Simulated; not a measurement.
**Question.** ZrB2 in space group P6/mmm (No. 191; Zr on 1a, B on 2d) is relaxed with PBE (plane waves, PAW). What lattice parameters of the conventional cell result?

**Answer.** a = 3.171 Å, c = 3.542 Å.

**Question.** Is it a metal or does it have a gap at this level?

**Answer.** No gap at this level.

Measured, for comparison: a (Å) 3.170 [room temperature; as given in Yanhui Zhang, Alessandro Lunghi, Stefano Sanvito, Acta Materialia (2020), arXiv:1911.03307] against 3.171; c (Å) 3.532 [room temperature; as given in Yanhui Zhang, Alessandro Lunghi, Stefano Sanvito, Acta Materialia (2020), arXiv:1911.03307] against 3.542. The calculation is for a static lattice.

The PBE relaxation kept the symmetry of its start. No spin polarisation was allowed. Spin–orbit coupling is left out wherever it is not named.

Potentials: the later of the program's two PAW sets.
